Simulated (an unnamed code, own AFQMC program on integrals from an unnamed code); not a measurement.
# Si₂ (singlet): AFQMC on the coupled-cluster ladder, 6-31G

Aim: compute Si₂ (singlet) with auxiliary-field quantum Monte Carlo on the same integrals as coupled cluster, and set the energies side by side.

Computed with the unnamed code, Gaussian basis, and an in-house AFQMC program on its integrals; all values are calculated. Level: 6-31G, frozen cores.

Plan: Full CI; CCSD(T) on RHF; Full CI; PBE (unrestricted); CCSDT(Q) on RHF; CCSDTQ on RHF; CCSD(T) on RHF; r2SCAN (unrestricted); PBE0 (unrestricted); B3LYP (unrestricted); wB97M-V (unrestricted); B2PLYP (unrestricted); Phaseless AFQMC, CISD trial on RHF; Phaseless AFQMC, single-determinant trial on RHF; Phaseless AFQMC, single-determinant trial on RHF; Phaseless AFQMC, CISD trial on RHF; UHF; CCSD(T) on UHF; Full CI in the symmetry of the determinant; CCSDT(Q) on UHF; CCSDTQ on UHF; Phaseless AFQMC, CISD trial on UHF; Phaseless AFQMC, single-determinant trial on UHF; Free-projection AFQMC, CISD trial on UHF; Phaseless AFQMC, CISD trial on UHF.

4 further runs of the same task are left out: 4 that didn't finish.

## Step 1: What is computed

The geometry is a PBE0/def2-TZVP stationary point (not a proven minimum).

2 atoms, charge 0, spin multiplicity 1.

Atoms are counted from 1 here; the program's logs count them from 0.

Bond lengths: Si1–Si2 2.286 Å.

Geometry (Å):

```xyz
2
charge 0, multiplicity 1
Si    0.0000    0.0000    0.0000
Si    0.0000    0.0000    2.2861
```

## Step 2: Full CI

in.yaml

```yaml
crystal:
  periodic: [false, false, false]
  atoms:
    - {symbol: Si, position_ang: [0.000000, 0.000000, 0.000000]}
    - {symbol: Si, position_ang: [0.000000, 0.000000, 2.286080]}
basis:
  gaussian: {orbitals: 6-31G}
correlation: {method: fci, electrons: outside_noble_gas}
```

On the command line:

```sh
dft run in.yaml --threads 1 --pin off --events-out ev --progress --plain --max-ram 16896MiB --backend cuda --devices 0, --max-vram 18GiB
```

Standard output, shortened:

```text
Functional definition: HF
  name "HF"
  cite "Fock, Z. Phys. 61, 126 (1930) doi:10.1007/BF01340294"
  parent pbe
[...]
496 factors; integrals over basis functions are off by at most 3.5e-8 eV
[...]
mean field -15718.57407584 eV, -577.6469428550 hartree, gradient 3.9e-6 eV, S^2 0.000000; 8 other end points of the search recorded, 0 dependent functions left out; unrestricted orbitals would lower it
[...]
determinant -15718.57407584 eV, -577.6469428550 hartree, with singles and doubles -15721.40835099 eV, -577.7511005457 hartree
determinant -15717.33058701 eV, -577.6012454834 hartree, with singles and doubles -15721.39793005 eV, -577.7507175833 hartree
determinant -15718.57407584 eV, -577.6469428550 hartree, with singles and doubles -15721.41257126 eV, -577.7512556377 hartree
determinant -15717.33058701 eV, -577.6012454834 hartree, with singles and doubles -15721.40115421 eV, -577.7508360687 hartree
10 core orbitals not correlated: weight in the atoms' cores, before any rotation towards them, 1.000 or more for the frozen orbitals, at most 0.000 for the correlated occupied ones
reference -15718.57407584 eV, -577.6469428550 hartree; 4, 4 occupied and 12, 12 virtual orbitals, 496 factors
state -15721.75613456 eV, -577.7638813559 hartree
Total energy: -15721.75613456 eV, -577.7638813559 hartree
```

It took 4.3 s on 1 × NVIDIA H100 80GB HBM3 with 1 thread of AMD EPYC 7R13 (Zen 3), shared host; peak host memory 1.5 GiB.

From the report: 414,864 determinants, symmetry Ag.

## Step 3: CCSD(T) on RHF

Edit in.yaml of step 2 so:

```diff
@@ -7,2 +7,3 @@
   gaussian: {orbitals: 6-31G}
-correlation: {method: fci, electrons: outside_noble_gas}
+magnetization: {spin_polarized: false}
+correlation: {method: ccsd_t, electrons: outside_noble_gas, hamiltonian_folder: ham}
```

Launched as before.

Standard output, shortened:

```text
Functional definition: HF
  name "HF"
  cite "Fock, Z. Phys. 61, 126 (1930) doi:10.1007/BF01340294"
  parent pbe
[...]
280 factors; integrals over basis functions are off by at most 1.3e-4 eV
[...]
mean field -15718.57404101 eV, -577.6469415750 hartree, gradient 3.8e-6 eV, S^2 0.000000; 9 other end points of the search recorded, 0 dependent functions left out; unrestricted orbitals would lower it
[...]
second order -3.71285916 eV of doubles, -0.00000000 eV of singles
cycle   1  -4.07062443 eV  change   -7.8e-6 eV  update   3.1e-6
cycle   2  -4.07062702 eV  change   -2.6e-6 eV  update   2.0e-6
perturbative correction -0.23996552 eV, -0.0088185702 hartree
WARN: the results are in doubt because among natural orbitals full CI differs from the method by -0.095 eV
Total energy: -15721.64105840 eV, -577.7596523850 hartree
In doubt: among natural orbitals full CI differs from the method by -0.095 eV
```

It took 1.9 s on 1 × NVIDIA H100 80GB HBM3 with 1 thread of AMD EPYC 7R13 (Zen 3), shared host; peak host memory 1.5 GiB.

From the report: correlation -4.3106 eV; T1 0.034; largest double amplitude 0.20. The program marks this result as in doubt; its last lines say why.

This run also writes the integrals to the folder ham.

## Step 4: Full CI

in.yaml

```yaml
hamiltonian:
  integrals:
    folder: ../ham
correlation: {method: fci}
```

Launched as before.

Standard output:

```text
Functional definition: HF
  name "HF"
  cite "Fock, Z. Phys. 61, 126 (1930) doi:10.1007/BF01340294"
  parent pbe
  exchange = exact_x
  correlation = 0
reference -15717.33046586 eV, -577.6012410310 hartree; 4, 4 occupied and 12, 12 virtual orbitals, 280 factors
state -15721.75879457 eV, -577.7639791095 hartree
Total energy: -15721.75879457 eV, -577.7639791095 hartree
```

It took 3.1 s on 1 × NVIDIA H100 80GB HBM3 with 1 thread of AMD EPYC 7R13 (Zen 3), shared host; peak host memory 1.5 GiB.

From the report: 414,864 determinants.

## Step 5: PBE (unrestricted)

in.yaml

```yaml
crystal:
  periodic: [false, false, false]
  atoms:
    - {symbol: Si, position_ang: [0.000000, 0.000000, 0.000000]}
    - {symbol: Si, position_ang: [0.000000, 0.000000, 2.286080]}
basis:
  gaussian: {orbitals: 6-31G}
magnetization: {spin_polarized: true, initial_magnetization: 0}
hamiltonian: {xc: {name: PBE}}
output: {orbitals: {seedname: orbitals}}
```

On the command line:

```sh
dft run in.yaml --threads 1 --pin off --events-out ev --progress --plain --max-ram 5632MiB --backend cpu
```

Standard output, shortened:

```text
Functional definition: PBE
  name "PBE"
  cite "Perdew, Burke & Ernzerhof, Phys. Rev. Lett. 77, 3865 (1996) doi:10.1103/PhysRevLett.77.3865"
  parent pbe
[...]
280 factors; integrals over basis functions are off by at most 1.3e-4 eV
[...]
mean field -15741.77967837 eV, -578.4997330186 hartree, gradient 5.7e-6 eV, S^2 1.006707; 24 other end points of the search recorded, 0 dependent functions left out
reference -15741.77970270 eV, -578.4997339129 hartree; 14, 14 occupied and 12, 12 virtual orbitals, 280 factors
Total energy: -15741.77970270 eV, -578.4997339129 hartree
```

Wall time 6 s (1 thread of AMD EPYC 7R13 (Zen 3), shared host); peak memory 1.5 GiB.

From the report: ⟨S²⟩ of the determinant 1.007 (pure singlet: 0.00). The determinant is far from a pure spin state, so its energy mixes those of several spin states (harmless only where they are near-degenerate, as at dissociation).

## Step 6: CCSDT(Q) on RHF

in.yaml

```yaml
crystal:
  periodic: [false, false, false]
  atoms:
    - {symbol: Si, position_ang: [0.000000, 0.000000, 0.000000]}
    - {symbol: Si, position_ang: [0.000000, 0.000000, 2.286080]}
basis:
  gaussian: {orbitals: 6-31G}
magnetization: {spin_polarized: false}
correlation: {method: ccsdt_q, electrons: outside_noble_gas}
```

On the command line:

```sh
dft run in.yaml --threads 1 --pin off --events-out ev --progress --plain --max-ram 16896MiB --backend cuda --devices 0, --max-vram 18GiB
```

Standard output, shortened:

```text
Functional definition: HF
  name "HF"
  cite "Fock, Z. Phys. 61, 126 (1930) doi:10.1007/BF01340294"
  parent pbe
[...]
496 factors; integrals over basis functions are off by at most 3.5e-8 eV
[...]
mean field -15718.57407584 eV, -577.6469428550 hartree, gradient 3.9e-6 eV, S^2 0.000000; 9 other end points of the search recorded, 0 dependent functions left out; unrestricted orbitals would lower it
[...]
reference -15717.33058701 eV, -577.6012454834 hartree; 4, 4 occupied and 12, 12 virtual orbitals, 496 factors
second order -3.71290723 eV of doubles, -0.00000000 eV of singles
cycle   1  -3.50684453 eV  change    2.1e-1 eV  update   1.5e-1
[...]
cycle  19  -4.33161890 eV  change   -4.5e-7 eV  update   4.4e-7
perturbative correction -0.09522466 eV, -0.0034994417 hartree
Total energy: -15721.75743057 eV, -577.7639289835 hartree
```

It took 2.1 s on 1 × NVIDIA H100 80GB HBM3 with 1 thread of AMD EPYC 7R13 (Zen 3), shared host; peak host memory 1.5 GiB.

From the report: correlation -4.4268 eV; T1 0.035; largest double amplitude 0.28.

## Step 7: CCSDTQ on RHF

Edit in.yaml of step 6 so:

```diff
@@ -8,2 +8,2 @@
 magnetization: {spin_polarized: false}
-correlation: {method: ccsdt_q, electrons: outside_noble_gas}
+correlation: {method: ccsdtq, electrons: outside_noble_gas}
```

Same command.

Standard output, shortened:

```text
Functional definition: HF
  name "HF"
  cite "Fock, Z. Phys. 61, 126 (1930) doi:10.1007/BF01340294"
  parent pbe
[...]
496 factors; integrals over basis functions are off by at most 3.5e-8 eV
[...]
mean field -15718.57407584 eV, -577.6469428550 hartree, gradient 3.9e-6 eV, S^2 0.000000; 9 other end points of the search recorded, 0 dependent functions left out; unrestricted orbitals would lower it
[...]
10 core orbitals not correlated: weight in the atoms' cores, before any rotation towards them, 1.000 or more for the frozen orbitals, at most 0.000 for the correlated occupied ones
reference -15717.33058701 eV, -577.6012454834 hartree; 4, 4 occupied and 12, 12 virtual orbitals, 496 factors
second order -3.71290723 eV of doubles, -0.00000000 eV of singles
cycle   1  -3.50684400 eV  change    2.1e-1 eV  update   1.6e-1
[...]
cycle  22  -4.41607183 eV  change   -7.6e-7 eV  update   6.0e-7
Total energy: -15721.74665884 eV, -577.7635331299 hartree
```

It took 3 s on 1 × NVIDIA H100 80GB HBM3 with 1 thread of AMD EPYC 7R13 (Zen 3), shared host; peak host memory 1.5 GiB.

From the report: correlation -4.4161 eV; T1 0.035; largest double amplitude 0.35.

## Step 8: CCSD(T) on RHF

Edit in.yaml of step 7 so:

```diff
@@ -6,4 +6,4 @@
 basis:
-  gaussian: {orbitals: 6-31G}
+  gaussian: {orbitals: def2-TZVPP}
 magnetization: {spin_polarized: false}
-correlation: {method: ccsdtq, electrons: outside_noble_gas}
+correlation: {method: ccsd_t, electrons: outside_noble_gas}
```

Same command.

Standard output, shortened:

```text
Functional definition: HF
  name "HF"
  cite "Fock, Z. Phys. 61, 126 (1930) doi:10.1007/BF01340294"
  parent pbe
[...]
501 factors; integrals over basis functions are off by at most 9.3e-4 eV
[...]
mean field -15720.66044807 eV, -577.7236156202 hartree, gradient 2.3e-6 eV, S^2 0.000000; 9 other end points of the search recorded, 0 dependent functions left out; unrestricted orbitals would lower it
[...]
reference -15720.66044807 eV, -577.7236156202 hartree; 4, 4 occupied and 70, 70 virtual orbitals, 501 factors
second order -4.73330242 eV of doubles, -0.00000000 eV of singles
cycle   1  -5.69009426 eV  change   -1.5e-1 eV  update   2.3e-2
[...]
cycle  11  -5.70889038 eV  change    3.1e-6 eV  update   7.9e-6
perturbative correction -0.35922989 eV, -0.0132014550 hartree
Total energy: -15726.72856834 eV, -577.9466149269 hartree
```

It took 2.6 s on 1 × NVIDIA H100 80GB HBM3 with 1 thread of AMD EPYC 7R13 (Zen 3), shared host; peak host memory 1.5 GiB.

From the report: correlation -6.0681 eV; T1 0.020; largest double amplitude 0.15.

## Step 9: r2SCAN (unrestricted)

in.yaml

```yaml
crystal:
  periodic: [false, false, false]
  atoms:
    - {symbol: Si, position_ang: [0.000000, 0.000000, 0.000000]}
    - {symbol: Si, position_ang: [0.000000, 0.000000, 2.286080]}
basis:
  gaussian: {orbitals: 6-31G}
magnetization: {spin_polarized: true, initial_magnetization: 0}
hamiltonian: {xc: {name: r2SCAN}}
```

On the command line:

```sh
dft run in.yaml --threads 1 --pin off --events-out ev --progress --plain --max-ram 5632MiB --backend cpu
```

Standard output, shortened:

```text
Functional definition: r2SCAN
  name "r2SCAN"
  cite "Furness, Kaplan, Ning, Perdew & Sun, J. Phys. Chem. Lett. 11, 8208 (2020) doi:10.1021/acs.jpclett.0c02405"
  cite "Furness, Kaplan, Ning, Perdew & Sun, J. Phys. Chem. Lett. 11, 9248 (2020) doi:10.1021/acs.jpclett.0c03077"
  parent r2scan
[...]
280 factors; integrals over basis functions are off by at most 1.3e-4 eV
[...]
mean field -15748.11139921 eV, -578.7324194676 hartree, gradient 7.6e-6 eV, S^2 1.023998; 21 other end points of the search recorded, 0 dependent functions left out
reference -15748.11140887 eV, -578.7324198227 hartree; 14, 14 occupied and 12, 12 virtual orbitals, 280 factors
Total energy: -15748.11140887 eV, -578.7324198227 hartree
```

It took 14 s on 1 thread of AMD EPYC 7R13 (Zen 3), shared host; peak memory 1.5 GiB.

From the report: ⟨S²⟩ of the determinant 1.024 (pure singlet: 0.00). The determinant is far from a pure spin state, so its energy mixes those of several spin states (harmless only where they are near-degenerate, as at dissociation).

## Step 10: PBE0 (unrestricted)

Edit in.yaml of step 9 so:

```diff
@@ -8,2 +8,3 @@
 magnetization: {spin_polarized: true, initial_magnetization: 0}
-hamiltonian: {xc: {name: r2SCAN}}
+hamiltonian: {xc: {name: PBE0}}
+output: {orbitals: {seedname: orbitals}}
```

Launched as before.

Standard output, shortened:

```text
Functional definition: PBE0
  name "PBE0"
  cite "Adamo & Barone, J. Chem. Phys. 110, 6158 (1999) doi:10.1063/1.478522"
  cite "Perdew, Burke & Ernzerhof, Phys. Rev. Lett. 77, 3865 (1996) doi:10.1103/PhysRevLett.77.3865"
  parent pbe
[...]
280 factors; integrals over basis functions are off by at most 1.3e-4 eV
[...]
mean field -15742.94898458 eV, -578.5427042291 hartree, gradient 4.9e-6 eV, S^2 1.007742; 21 other end points of the search recorded, 0 dependent functions left out
reference -15742.94900257 eV, -578.5427048905 hartree; 14, 14 occupied and 12, 12 virtual orbitals, 280 factors
Total energy: -15742.94900257 eV, -578.5427048905 hartree
```

It took 5 s on 1 thread of AMD EPYC 7R13 (Zen 3), shared host; peak memory 1.5 GiB.

From the report: ⟨S²⟩ of the determinant 1.008 (pure singlet: 0.00). The determinant is far from a pure spin state, so its energy mixes those of several spin states (harmless only where they are near-degenerate, as at dissociation).

## Step 11: B3LYP (unrestricted)

Edit in.yaml of step 10 so:

```diff
@@ -8,3 +8,2 @@
 magnetization: {spin_polarized: true, initial_magnetization: 0}
-hamiltonian: {xc: {name: PBE0}}
-output: {orbitals: {seedname: orbitals}}
+hamiltonian: {xc: {name: B3LYP}}
```

Launched as before.

Standard output, shortened:

```text
Functional definition: B3LYP
  name "B3LYP"
  cite "Stephens, Devlin, Chabalowski & Frisch, J. Phys. Chem. 98, 11623 (1994) doi:10.1021/j100096a001"
  cite "Becke, Phys. Rev. A 38, 3098 (1988) doi:10.1103/PhysRevA.38.3098"
  cite "Lee, Yang & Parr, Phys. Rev. B 37, 785 (1988) doi:10.1103/PhysRevB.37.785"
  cite "Vosko, Wilk & Nusair, Can. J. Phys. 58, 1200 (1980) doi:10.1139/p80-159"
[...]
280 factors; integrals over basis functions are off by at most 1.3e-4 eV
[...]
mean field -15750.67017162 eV, -578.8264526192 hartree, gradient 5.1e-6 eV, S^2 1.001645; 18 other end points of the search recorded, 0 dependent functions left out
reference -15750.67033681 eV, -578.8264586898 hartree; 14, 14 occupied and 12, 12 virtual orbitals, 280 factors
Total energy: -15750.67033681 eV, -578.8264586898 hartree
```

It took 7 s on 1 thread of AMD EPYC 7R13 (Zen 3), shared host; peak memory 1.5 GiB.

From the report: ⟨S²⟩ of the determinant 1.002 (pure singlet: 0.00). The determinant is far from a pure spin state, so its energy mixes those of several spin states (harmless only where they are near-degenerate, as at dissociation).

## Step 12: wB97M-V (unrestricted)

Edit in.yaml of step 11 so:

```diff
@@ -8,2 +8,3 @@
 magnetization: {spin_polarized: true, initial_magnetization: 0}
-hamiltonian: {xc: {name: B3LYP}}
+hamiltonian: {xc: {name: wB97M-V}}
+output: {orbitals: {seedname: orbitals}}
```

The command is unchanged.

Standard output, shortened:

```text
Functional definition: wB97M-V
  name "wB97M-V"
  cite "Mardirossian & Head-Gordon, J. Chem. Phys. 144, 214110 (2016) doi:10.1063/1.4952647"
  cite "Becke, J. Chem. Phys. 107, 8554 (1997) doi:10.1063/1.475007"
  cite "Vydrov & Van Voorhis, J. Chem. Phys. 133, 244103 (2010) doi:10.1063/1.3521275"
  # Of w^i u^j: cxij and so on, Table III.
[...]
  gx(w, u) = 1 - cx + cx01*u + cx10*w
[...]
280 factors; integrals over basis functions are off by at most 1.3e-4 eV
128 factors; integrals over basis functions are off by at most 2.7e-6 eV
[...]
mean field -15748.52386964 eV, -578.7475774762 hartree, gradient 6.6e-7 eV, S^2 1.000000; 9 other end points of the search recorded, 0 dependent functions left out
reference -15748.52389845 eV, -578.7475785353 hartree; 14, 14 occupied and 12, 12 virtual orbitals, 280 factors
Total energy: -15748.52389845 eV, -578.7475785353 hartree
```

Run time: 9.5 s. Hardware: 1 thread of AMD EPYC 7R13 (Zen 3), shared host; peak memory 1.5 GiB.

From the report: ⟨S²⟩ of the determinant 1.000 (pure singlet: 0.00). The determinant is far from a pure spin state, so its energy mixes those of several spin states (harmless only where they are near-degenerate, as at dissociation).

## Step 13: B2PLYP (unrestricted)

Edit in.yaml of step 12 so:

```diff
@@ -8,3 +8,3 @@
 magnetization: {spin_polarized: true, initial_magnetization: 0}
-hamiltonian: {xc: {name: wB97M-V}}
-output: {orbitals: {seedname: orbitals}}
+hamiltonian: {xc: {name: B2PLYP}}
+correlation: {electrons: outside_noble_gas}
```

Same command.

Standard output, shortened:

```text
Functional definition: B2PLYP
  name "B2PLYP"
  cite "Grimme, J. Chem. Phys. 124, 034108 (2006) doi:10.1063/1.2148954"
  cite "Becke, Phys. Rev. A 38, 3098 (1988) doi:10.1103/PhysRevA.38.3098"
  cite "Lee, Yang & Parr, Phys. Rev. B 37, 785 (1988) doi:10.1103/PhysRevB.37.785"
[...]
280 factors; integrals over basis functions are off by at most 1.3e-4 eV
[...]
mean field -15741.39962732 eV, -578.4857664000 hartree, gradient 1.7e-6 eV, S^2 1.000001; 12 other end points of the search recorded, 0 dependent functions left out
10 core orbitals not correlated: weight in the atoms' cores, before any rotation towards them, 1.000 or more for the frozen orbitals, at most 0.000 for the correlated occupied ones
reference -15741.39973413 eV, -578.4857703254 hartree; 4, 4 occupied and 12, 12 virtual orbitals, 280 factors
second order -2.70953288 eV of doubles, -0.00000000 eV of singles
Total energy: -15742.13130801 eV, -578.5126551695 hartree
```

It took 2.8 s on 1 thread of AMD EPYC 7R13 (Zen 3), shared host; peak memory 1.5 GiB.

From the report: ⟨S²⟩ of the determinant 1.000 (pure singlet: 0.00). The determinant is far from a pure spin state, so its energy mixes those of several spin states (harmless only where they are near-degenerate, as at dissociation).

## Step 14: Phaseless AFQMC, CISD trial on RHF

It reads the integrals that the CCSD(T) run on this determinant wrote.

On the command line:

```sh
afqmc ham --method phaseless --trial cisd --walkers 4000 --populations 20 --least-time 60 --time-step 0.005 --steps-per-block 50 --equilibration-blocks 28 --max-blocks 4000 --target-error 0.00017 --factor-cut 1e-05 --seed 5155 --release-times 0.24,0.51,0.99,1.62,2.4 --release-step 0.03 --release-every 3 --taylor-order 6
```

Standard output:

```text
orbitals 16  electrons 4 4  factors 87 of 280
reference energy -577.60124103 Eh
CCSD correlation -0.14959282 Eh in 14 cycles, weight of the determinant in the CISD state 0.7607
energy of the start -577.750828 Eh
 block  time / (1/Eh)  mean weight  energy / Eh
     1     0.250  1.0000  -577.748261
     2     0.500  1.0000  -577.747722
     3     0.750  1.0000  -577.747996
     4     1.000  1.0001  -577.749043
     5     1.250  0.9999  -577.749471
     6     1.500  1.0000  -577.751035
     7     1.750  0.9999  -577.752251
     8     2.000  1.0000  -577.752835
     9     2.250  1.0000  -577.754384
    10     2.500  1.0000  -577.754973
    17     4.250  1.0001  -577.758645
    25     6.250  1.0001  -577.758604
    33     8.250  1.0000  -577.756035
    41    10.250  1.0001  -577.759893
    49    12.250  0.9996  -577.755572
    57    14.250  0.9998  -577.759180
    65    16.250  1.0000  -577.757375
    73    18.250  1.0000  -577.757910
    81    20.250  1.0002  -577.757344
    89    22.250  0.9998  -577.758186
    97    24.250  1.0000  -577.759768
   105    26.250  0.9999  -577.757130
   113    28.250  0.9999  -577.757933
   121    30.250  1.0002  -577.758119
   129    32.250  1.0001  -577.756217
   137    34.250  1.0000  -577.759229
   145    36.250  1.0002  -577.758399
   153    38.250  0.9998  -577.757550
   161    40.250  1.0001  -577.757471
   169    42.250  1.0001  -577.756503
   177    44.250  0.9999  -577.758445
   185    46.250  1.0001  -577.757488
   193    48.250  1.0002  -577.758151
   201    50.250  0.9997  -577.757793
   209    52.250  1.0001  -577.756838
   217    54.250  1.0001  -577.758328
   225    56.250  1.0002  -577.756124
   233    58.250  1.0000  -577.758377
   241    60.250  1.0002  -577.758603
   249    62.250  1.0002  -577.759268
   257    64.250  0.9997  -577.757107
   265    66.250  0.9995  -577.757608
   273    68.250  0.9997  -577.757734
   281    70.250  1.0004  -577.759290
   289    72.250  0.9999  -577.758104
   297    74.250  1.0000  -577.758415
   305    76.250  1.0001  -577.756937
   313    78.250  1.0000  -577.757393
   321    80.250  1.0000  -577.759801
   329    82.250  1.0002  -577.757851
   337    84.250  0.9999  -577.755813
error from the spread of 20 populations
released: time / (1/Eh)  energy / Eh  error  mean overlap
  0.24  -577.758530  0.000154  1.0008
  0.51  -577.759251  0.000181  1.0016
  0.99  -577.759998  0.000155  1.0029
  1.62  -577.760961  0.000123  1.0057
  2.40  -577.761711  0.000100  1.0077
energy -577.757800 +/- 0.000169 Eh
```

Hardware: 1 × NVIDIA H100 80GB HBM3 with 2 threads of AMD EPYC 7R13 (Zen 3), shared host.

Energy -15721.5907 ± 0.0046 eV. Caveats: constraint bias not in the error; large difference.

(Continued in part 2 of 3.)
